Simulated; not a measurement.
For tetradymite Bi₂Se₃, revPBE (PAW) gives:

```
Quantity                          Result
------------------------------  --------
equilibrium lattice constant a   4.220 Å
c axis length                   38.381 Å
```

Question: What does HSE06-D3(BJ) (PAW) give for the same quantities?

Answer: 
- lattice constant a: 4.090 Å (decreases by 3.1 %)
- lattice parameter c: 28.240 Å (shrinks by 26 %)

For comparison: lattice constant a 4.143 Å (measured, temperature not stated, not corrected to a static lattice; as tabulated in Luo et al. (2012), arXiv:1308.1523); lattice parameter c 28.636 Å (measured, temperature not stated, no zero-point or thermal correction; as tabulated in Luo et al. (2012), arXiv:1308.1523).

Changes are worked out from the printed values.

Unless a cell is named, each level is at its own relaxed cell (revPBE 39.47, HSE06-D3(BJ) 27.28 Å³/atom).

Levels without +SOC leave out spin–orbit coupling, which shifts energies and cells of such heavy elements.

Caveats: revPBE barely binds the layers, and its energy is almost flat in volume around the relaxed cell, so its c is only roughly fixed; the cell comes from a level without a dispersion term, which matters for the spacing of layers, chains or molecules (revPBE). The program's density-functional and Hartree–Fock values are scalar-relativistic unless marked +SOC, with PAW data made under PBE.
